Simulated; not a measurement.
In PBEsol (plane waves, PAW), NaI in the rock salt structure (Fm-3m) relaxes to a = 6.403 Å. Na has 6 nearest neighbours from 3.20 Å (octahedral); I has 6 nearest neighbours from 3.20 Å (octahedral). Against the elements it lies at -122 kJ/mol-atom, with no fitted shifts.

The Kohn–Sham gap is 3.59 eV (direct). The valence maximum lies at Γ and the conduction minimum at Γ. HSE06 on the same cell gives 4.77 eV. Gap from PBEsol with spin–orbit coupling: 3.25 eV. The electron mass is 0.26 mₑ (isotropic).

An equation-of-state fit gives a bulk modulus of 17.0 GPa. The relaxed-ion elastic constants in GPa are C11 = 36.0, C12 = 7.6, C44 = 6.8. The elastic constants imply a Debye temperature near 161 K. Perturbation theory gives ε∞ = 3.48. Born charges are Na +1.18, I -1.18 e.

Measured, for comparison: gap (eV) 5.90 [temperature not stated; as given in arXiv:2211.14644] against 3.59 (3.25 with spin–orbit coupling); HSE06 4.77; a (Å) 6.409 [0 K or low temperature; as given in Klaus Doll, Hermann Stoll, Physical review. B, Condensed matter (1998), arXiv:cond-mat/9801031] against 6.403; B₀ (GPa) 17.9 [0 K or low temperature; 4 K; as given in Klaus Doll, Hermann Stoll, Physical review. B, Condensed matter (1998), arXiv:cond-mat/9801031] against 17.0. The calculation is for a static lattice.

The PBEsol relaxation kept the symmetry of its start. The references are the lowest solids computed at this level, not always the standard phases. Spin–orbit coupling is left out wherever it is not named.

Potentials: the later of the program's two PAW sets.
